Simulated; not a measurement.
# Pb, first-principles data

Pb:
```xyz
1
Lattice="0.0000 2.5205 2.5205 2.5205 0.0000 2.5205 2.5205 2.5205 0.0000" Properties=species:S:1:pos:R:3 pbc="T T T"
Pb     0.0000     0.0000     0.0000
```

Space group Fm-3m (No. 225), fcc (Cu type); conventional cell a = b = c = 5.041 Å, α = β = γ = 90.00°.

Method: PBE in a plane-wave PAW code. Geometry: relaxed at this level of theory. Other levels are named where they apply.

**Cell and energy**

| Quantity | Result |
|---|---|
| Volume per atom | 32.02 Å³ |
| Density | 10.74 g/cm³ |

**Electronic structure**

| Property | Result |
|---|---|
| Electronic character | metallic (no gap) |
| Density of states at the Fermi level | 0.53 states/eV per atom (mean over ±0.08 eV) |

Measured values beside these (the calculation is for a static lattice, so differences also hold thermal and zero-point effects unless the basis says static lattice):

| quantity | measured | PBE | basis and source |
|---|---|---|---|
| a (Å) | 4.902 | 5.041 | static lattice; 0 K; as given in Gábor I. Csonka, John P. Perdew, Adrienn Ruzsinszky et al., Physical Review B (2009), arXiv:0903.4037 |

Symmetry was held in the PBE relaxation. Spin–orbit coupling is left out wherever it is not named.

Potentials: the later of the program's two PAW sets.
